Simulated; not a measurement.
**H3O (doublet): correlated methods under varied settings at distance H1–H2 along a hydrogen transfer = 0.957 Å**

Aim: run H3O (doublet) at one geometry under a spread of methods and options, and see what each costs and gives.

Program: an electronic-structure code, Gaussian basis. Level of theory: the settings change from run to run. These are calculated values, not measurements.

6 further runs of the same task are left out: 6 that didn't finish.

## (1) The geometry

The geometry derives from fragments relaxed apart (PBE0/def2-TZVP) and kept rigid, so it is no stationary point. A hydrogen atom is moved between rigid fragments.

4 atoms, charge 0, spin multiplicity 2.

Atoms are counted from 1 here; the program's logs count them from 0.

Bond lengths: O3–H4 0.973 Å.

## (2) NEVPT2(3,6)/6-31G

in.yaml

```yaml
crystal:
  periodic: [false, false, false]
  atoms:
    - {symbol: H, position_ang: [-2.056845, 0.049803, 0.000000]}
    - {symbol: H, position_ang: [-1.099845, 0.049803, 0.000000]}
    - {symbol: O, position_ang: [0.172155, 0.049803, 0.000000]}
    - {symbol: H, position_ang: [0.424014, -0.890147, 0.000000]}
basis:
  gaussian: {orbitals: 6-31G}
magnetization: {spin_polarized: false, initial_magnetization: 1}
hamiltonian: {pseudopotentials: {relativity: scalar}}
correlation: {method: sc_nevpt2, electrons: outside_noble_gas, active_space: {window: {electrons: 3, orbitals: 6}}}
```

Command:

```console
dft run in.yaml --threads 1 --pin off --events-out ev --progress --plain --max-ram 2393MiB
```

The log of the run:

```text
Functional definition: HF
  name "HF"
  cite "Fock, Z. Phys. 61, 126 (1930) doi:10.1007/BF01340294"
  parent pbe
  exchange = exact_x
  correlation = 0
171 factors; integrals over basis functions are off by at most 7.8e-4 eV
mean field evaluation 1: about -2079.0173 eV, gradient 2.6e1 eV
mean field evaluation 2: about -2079.0186 eV, gradient 2.6e1 eV
mean field evaluation 4: about -2080.9760 eV, gradient 1.8e0 eV
mean field evaluation 8: about -2081.1419 eV, gradient 1.6e-1 eV
mean field evaluation 16: about -2080.3890 eV, gradient 8.6e0 eV
mean field evaluation 32: about -2081.1318 eV, gradient 2.0e-1 eV
mean field -2081.14136698 eV, -76.4805345882 hartree, gradient 2.7e-6 eV, S^2 0.750000; 6 other end points of the search recorded, 0 dependent functions left out
reference -2081.14136698 eV, -76.4805345882 hartree; 6, 5 occupied and 9, 10 virtual orbitals, 171 factors
state -2082.35480913 eV, -76.5251277649 hartree
state -2082.35480913 eV, -76.5251277649 hartree; corrected -2085.15265401 eV, -76.6279466678 hartree
Total energy: -2085.15265401 eV, -76.6279466678 hartree
Relativity: scalar
```

It took 0.6 s on 1 thread of Arm Neoverse V1, shared host.

From the report: 90 determinants; active occupations 1.95, 1.00, 0.05, 0.00, 0.00, 0.00.

## (3) MRCISD+Q(1,4)/6-31G

Changes to in.yaml since step 2:

```diff
@@ -10,3 +10,3 @@
 magnetization: {spin_polarized: false, initial_magnetization: 1}
-hamiltonian: {pseudopotentials: {relativity: scalar}}
-correlation: {method: sc_nevpt2, electrons: outside_noble_gas, active_space: {window: {electrons: 3, orbitals: 6}}}
+correlation: {method: fic_mrcisd_q, electrons: outside_noble_gas, active_space: {window: {electrons: 1, orbitals: 4}}}
+accuracy: high
```

Same command.

The log of the run, shortened:

```text
Functional definition: HF
  name "HF"
  cite "Fock, Z. Phys. 61, 126 (1930) doi:10.1007/BF01340294"
  parent pbe
[...]
279 factors; integrals over basis functions are off by at most 4.8e-9 eV
[...]
mean field -2079.80920599 eV, -76.4315785749 hartree, gradient 1.8e-8 eV, S^2 0.750000; 6 other end points of the search recorded, 0 dependent functions left out
reference -2079.80920599 eV, -76.4315785749 hartree; 6, 5 occupied and 9, 10 virtual orbitals, 279 factors
state -2079.80920599 eV, -76.4315785749 hartree
contracted CI cycle   1: correlation 0.00000000 eV, 0.0000000000 hartree, residual 1.78e1 eV
contracted CI cycle   2: correlation -3.59247409 eV, -0.1320209878 hartree, residual 3.60e0 eV
contracted CI cycle   3: correlation -3.85228110 eV, -0.1415687194 hartree, residual 1.20e0 eV
contracted CI cycle   4: correlation -3.88043571 eV, -0.1426033822 hartree, residual 3.82e-1 eV
[...]
contracted CI cycle   8: correlation -3.88564929 eV, -0.1427949776 hartree, residual 8.11e-3 eV
contracted CI cycle   9: correlation -3.88565092 eV, -0.1427950375 hartree, residual 3.09e-3 eV
contracted CI cycle  10: correlation -3.88565111 eV, -0.1427950446 hartree, residual 8.56e-4 eV
contracted CI cycle  11: correlation -3.88565113 eV, -0.1427950452 hartree, residual 2.56e-4 eV
contracted CI cycle  12: correlation -3.88565113 eV, -0.1427950452 hartree, residual 7.67e-5 eV
contracted CI cycle  13: correlation -3.88565113 eV, -0.1427950452 hartree, residual 2.60e-5 eV
contracted CI cycle  14: correlation -3.88565113 eV, -0.1427950452 hartree, residual 8.27e-6 eV
contracted CI cycle  15: correlation -3.88565113 eV, -0.1427950452 hartree, residual 2.24e-6 eV
contracted CI cycle  16: correlation -3.88565113 eV, -0.1427950452 hartree, residual 5.99e-7 eV
state -2079.80920599 eV, -76.4315785749 hartree; corrected -2083.98703702 eV, -76.5851110332 hartree
WARN: 3 active orbitals are nearly empty or full. The corrections depend on them more than the energy does, and are more stable in an active space without them
Total energy: -2083.98703702 eV, -76.5851110332 hartree
```

Run time: 0.43 s. Hardware: 1 thread of Arm Neoverse V1, shared host.

From the report: 4 determinants; active occupations 1.00, 0.00, 0.00, 0.00. The report marks this result as in doubt.

## (4) CCSDT(Q) on UHF/6-31G

Changes to in.yaml since step 3:

```diff
@@ -9,4 +9,4 @@
   gaussian: {orbitals: 6-31G}
-magnetization: {spin_polarized: false, initial_magnetization: 1}
-correlation: {method: fic_mrcisd_q, electrons: outside_noble_gas, active_space: {window: {electrons: 1, orbitals: 4}}}
+magnetization: {spin_polarized: true, initial_magnetization: 1}
+correlation: {method: ccsdt_q, electrons: outside_noble_gas}
 accuracy: high
```

Same command.

The log of the run, shortened:

```text
Functional definition: HF
  name "HF"
  cite "Fock, Z. Phys. 61, 126 (1930) doi:10.1007/BF01340294"
  parent pbe
[...]
279 factors; integrals over basis functions are off by at most 4.8e-9 eV
[...]
mean field -2080.18700597 eV, -76.4454624681 hartree, gradient 1.7e-8 eV, S^2 0.810721; 6 other end points of the search recorded, 0 dependent functions left out
determinant -2080.18700597 eV, -76.4454624681 hartree, with singles and doubles -2084.00942503 eV, -76.5859337776 hartree
determinant -2079.33002813 eV, -76.4139691132 hartree, with singles and doubles -2082.70773610 eV, -76.5380975916 hartree
1 core orbitals not correlated: weight in the atoms' cores, before any rotation towards them, 1.000 or more for the frozen orbitals, at most 0.000 for the correlated occupied ones
reference -2080.18700597 eV, -76.4454624681 hartree; 5, 4 occupied and 9, 10 virtual orbitals, 279 factors
second order -3.32045174 eV of doubles, -0.00000000 eV of singles
cycle   1  -3.51843403 eV  change   -2.0e-1 eV  update   6.2e-2
[...]
cycle  26  -3.87002003 eV  change   6.2e-10 eV  update  2.9e-10
perturbative correction -0.01169766 eV, -0.0004298812 hartree
Total energy: -2084.06872366 eV, -76.5881129621 hartree
```

It took 2.5 s on 1 thread of Arm Neoverse V1, shared host.

From the report: ⟨S²⟩ of the determinant 0.811 (pure doublet: 0.75); correlation -3.8817 eV; T1 0.026; largest double amplitude 0.09.

## (5) CASCI(1,3)/6-31G

Changes to in.yaml since step 4:

```diff
@@ -9,4 +9,3 @@
   gaussian: {orbitals: 6-31G}
-magnetization: {spin_polarized: true, initial_magnetization: 1}
-correlation: {method: ccsdt_q, electrons: outside_noble_gas}
-accuracy: high
+magnetization: {spin_polarized: false, initial_magnetization: 1}
+correlation: {active_space: {window: {electrons: 1, orbitals: 3}, fixed_orbitals: true}}
```

Same command.

The log of the run:

```text
Functional definition: HF
  name "HF"
  cite "Fock, Z. Phys. 61, 126 (1930) doi:10.1007/BF01340294"
  parent pbe
  exchange = exact_x
  correlation = 0
171 factors; integrals over basis functions are off by at most 7.8e-4 eV
mean field evaluation 1: about -2077.6885 eV, gradient 2.6e1 eV
mean field evaluation 2: about -2077.6898 eV, gradient 2.6e1 eV
mean field evaluation 4: about -2079.6454 eV, gradient 1.8e0 eV
mean field evaluation 8: about -2079.8098 eV, gradient 1.6e-1 eV
mean field evaluation 16: about -2079.0528 eV, gradient 8.6e0 eV
mean field evaluation 32: about -2079.7996 eV, gradient 2.0e-1 eV
mean field -2079.80915031 eV, -76.4315765286 hartree, gradient 1.7e-6 eV, S^2 0.750000; 6 other end points of the search recorded, 0 dependent functions left out
reference -2079.80915031 eV, -76.4315765286 hartree; 6, 5 occupied and 9, 10 virtual orbitals, 171 factors
state -2079.80915031 eV, -76.4315765286 hartree
Total energy: -2079.80915031 eV, -76.4315765286 hartree
```

Wall time 0.13 s (1 thread of Arm Neoverse V1, shared host).

From the report: 3 determinants; active occupations 1.00, 0.00, 0.00. With so small a space the active step adds no correlation: the energy is the mean field's.

## (6) CCSDT on UHF/6-31G

Changes to in.yaml since step 5:

```diff
@@ -9,3 +9,3 @@
   gaussian: {orbitals: 6-31G}
-magnetization: {spin_polarized: false, initial_magnetization: 1}
-correlation: {active_space: {window: {electrons: 1, orbitals: 3}, fixed_orbitals: true}}
+magnetization: {spin_polarized: true, initial_magnetization: 1}
+correlation: {method: ccsdt, electrons: outside_noble_gas}
```

Launched as before.

The log of the run, shortened:

```text
Functional definition: HF
  name "HF"
  cite "Fock, Z. Phys. 61, 126 (1930) doi:10.1007/BF01340294"
  parent pbe
[...]
269 factors; integrals over basis functions are off by at most 2.2e-8 eV
[...]
mean field -2080.18700595 eV, -76.4454624671 hartree, gradient 2.5e-6 eV, S^2 0.810721; 6 other end points of the search recorded, 0 dependent functions left out
determinant -2080.18700595 eV, -76.4454624671 hartree, with singles and doubles -2084.00942491 eV, -76.5859337730 hartree
determinant -2079.33002810 eV, -76.4139691122 hartree, with singles and doubles -2082.70773602 eV, -76.5380975889 hartree
1 core orbitals not correlated: weight in the atoms' cores, before any rotation towards them, 1.000 or more for the frozen orbitals, at most 0.000 for the correlated occupied ones
reference -2080.18700595 eV, -76.4454624671 hartree; 5, 4 occupied and 9, 10 virtual orbitals, 269 factors
second order -3.32045180 eV of doubles, -0.00000000 eV of singles
cycle   1  -3.51843403 eV  change   -2.0e-1 eV  update   6.2e-2
[...]
cycle  16  -3.87002008 eV  change    7.9e-7 eV  update   2.9e-7
Total energy: -2084.05702602 eV, -76.5876830817 hartree
```

Wall time 1 s (1 thread of Arm Neoverse V1, shared host).

From the report: ⟨S²⟩ of the determinant 0.811 (pure doublet: 0.75); correlation -3.8700 eV; T1 0.026; largest double amplitude 0.09.

## (7) MP2 on ROHF/cc-pVDZ

Changes to in.yaml since step 6:

```diff
@@ -8,4 +8,6 @@
 basis:
-  gaussian: {orbitals: 6-31G}
-magnetization: {spin_polarized: true, initial_magnetization: 1}
-correlation: {method: ccsdt, electrons: outside_noble_gas}
+  gaussian: {orbitals: cc-pVDZ}
+magnetization: {spin_polarized: false, initial_magnetization: 1}
+hamiltonian: {pseudopotentials: {relativity: none}}
+correlation: {method: mp2, electrons: all}
+output: {forces: true}
```

Launched as before.

The log of the run, shortened:

```text
Functional definition: HF
  name "HF"
  cite "Fock, Z. Phys. 61, 126 (1930) doi:10.1007/BF01340294"
  parent pbe
[...]
258 factors; integrals over basis functions are off by at most 1.5e-3 eV
[...]
mean field -2080.75642930 eV, -76.4663883894 hartree, gradient 2.8e-6 eV, S^2 0.750000; 6 other end points of the search recorded, 0 dependent functions left out
[...]
reference -2080.75642930 eV, -76.4663883894 hartree; 6, 5 occupied and 23, 24 virtual orbitals, 258 factors
second order -5.65954391 eV of doubles, -0.18189430 eV of singles
[...]
Total energy: -2086.59786750 eV, -76.6810572839 hartree
Atom 0 at    -2.056845     0.049803     0.000000 Å, force     0.652850    -0.137625    -0.000000 eV/Å
Atom 1 at    -1.099845     0.049803     0.000000 Å, force     2.849426    -0.229461    -0.000000 eV/Å
Atom 2 at     0.172155     0.049803     0.000000 Å, force    -2.897335     0.486303     0.000000 eV/Å
Atom 3 at     0.424014    -0.890147     0.000000 Å, force    -0.604942    -0.119216    -0.000000 eV/Å
Dipole moment:    -0.224949    -0.320662     0.000000 e Å
```

Wall time 0.36 s (1 thread of Arm Neoverse V1, shared host).

## (8) CCSD on ROHF/6-31G

Changes to in.yaml since step 7:

```diff
@@ -8,6 +8,4 @@
 basis:
-  gaussian: {orbitals: cc-pVDZ}
+  gaussian: {orbitals: 6-31G}
 magnetization: {spin_polarized: false, initial_magnetization: 1}
-hamiltonian: {pseudopotentials: {relativity: none}}
-correlation: {method: mp2, electrons: all}
-output: {forces: true}
+correlation: {method: ccsd, electrons: all}
```

The command is unchanged.

The log of the run, shortened:

```text
Functional definition: HF
  name "HF"
  cite "Fock, Z. Phys. 61, 126 (1930) doi:10.1007/BF01340294"
  parent pbe
[...]
171 factors; integrals over basis functions are off by at most 7.8e-4 eV
[...]
mean field -2079.80915031 eV, -76.4315765286 hartree, gradient 1.7e-6 eV, S^2 0.750000; 6 other end points of the search recorded, 0 dependent functions left out
[...]
determinant -2079.80915031 eV, -76.4315765286 hartree, with singles and doubles -2084.02602533 eV, -76.5865438273 hartree
determinant -2079.28601698 eV, -76.4123517333 hartree, with singles and doubles -2082.73164117 eV, -76.5389760867 hartree
reference -2079.80915031 eV, -76.4315765286 hartree; 6, 5 occupied and 9, 10 virtual orbitals, 171 factors
second order -3.48800318 eV of doubles, -0.14247269 eV of singles
cycle   1  -4.21653324 eV  change    3.4e-4 eV  update   1.4e-3
[...]
cycle   7  -4.21672624 eV  change   -7.3e-6 eV  update   7.5e-6
Total energy: -2084.02587655 eV, -76.5865383597 hartree
```

Run time: 0.36 s. Hardware: 1 thread of Arm Neoverse V1, shared host.

From the report: correlation -4.2167 eV; T1 0.048; largest double amplitude 0.09.

## (9) CCSDT(Q)/B on ROHF/def2-mTZVP

Changes to in.yaml since step 8:

```diff
@@ -8,4 +8,5 @@
 basis:
-  gaussian: {orbitals: 6-31G}
+  gaussian: {orbitals: def2-mTZVP}
 magnetization: {spin_polarized: false, initial_magnetization: 1}
-correlation: {method: ccsd, electrons: all}
+hamiltonian: {pseudopotentials: {relativity: none}}
+correlation: {method: ccsdt_q_b, electrons: outside_noble_gas}
```

The command is unchanged.

The log of the run, shortened:

```text
Functional definition: HF
  name "HF"
  cite "Fock, Z. Phys. 61, 126 (1930) doi:10.1007/BF01340294"
  parent pbe
[...]
511 factors; integrals over basis functions are off by at most 2.1e-7 eV
[...]
mean field -2081.30693072 eV, -76.4866189436 hartree, gradient 1.8e-6 eV, S^2 0.750000; 6 other end points of the search recorded, 0 dependent functions left out
[...]
determinant -2081.30693072 eV, -76.4866189436 hartree, with singles and doubles -2087.83327822 eV, -76.7264577902 hartree
determinant -2080.75656766 eV, -76.4663934742 hartree, with singles and doubles -2086.32761332 eV, -76.6711256257 hartree
1 core orbitals not correlated: weight in the atoms' cores, before any rotation towards them, 1.000 or more for the frozen orbitals, at most 0.000 for the correlated occupied ones
reference -2081.30693072 eV, -76.4866189436 hartree; 5, 4 occupied and 27, 28 virtual orbitals, 511 factors
second order -5.70165011 eV of doubles, -0.19641730 eV of singles
cycle   1  -6.09495817 eV  change   -1.9e-1 eV  update   9.2e-2
[...]
cycle  18  -6.70888925 eV  change    4.4e-7 eV  update   1.4e-7
perturbative correction -0.01431849 eV, -0.0005261948 hartree
Total energy: -2088.03013846 eV, -76.7336922708 hartree
```

It took 13 s on 1 thread of Arm Neoverse V1, shared host; peak memory 0.25 GiB.

From the report: correlation -6.7232 eV; T1 0.057; largest double amplitude 0.06.

## (10) All runs side by side

Where basis and cores are those of an earlier FCI/6-31G run (-2084.0689 eV), and the state is the same kind, the miss against it is given. † marks a result that the program doubts.

```csv
level,correlated,functions,energy (eV),from FCI (meV),time
"NEVPT2(3,6)/6-31G (relativity set)",outside noble gas,15,-2085.1527,,0.6 s
"MRCISD+Q(1,4)/6-31G †",outside noble gas,15,-2083.9870,81.8,0.43 s
CCSDT(Q) on UHF/6-31G,outside noble gas,15,-2084.0687,0.2,2.5 s
"CASCI(1,3)/6-31G",,15,-2079.8092,4259.7,0.13 s
CCSDT on UHF/6-31G,outside noble gas,15,-2084.0570,11.9,1 s
MP2 on ROHF/cc-pVDZ,all,29,-2086.5979,,0.36 s
CCSD on ROHF/6-31G,all,15,-2084.0259,,0.36 s
CCSDT(Q)/B on ROHF/def2-mTZVP,outside noble gas,33,-2088.0301,,13 s
```

## (11) Summary of results

| quantity | value |
| --- | --- |
| runs | 8 |
| quickest | CASCI(1,3)/6-31G, 0.13 s |
| slowest | CCSDT(Q)/B on ROHF/def2-mTZVP, 13 s |

**Reading.** Total energies in different bases, with other cores or another treatment of relativity can't be set against each other. CCSDT(Q)/B on ROHF/def2-mTZVP took 96 times as long as CASCI(1,3)/6-31G; the jobs differ in more than the method. Among the correlated runs with a miss given, it spans +0 to +82 meV. Hartree-Fock, CASSCF and CASCI lack dynamic correlation by design.
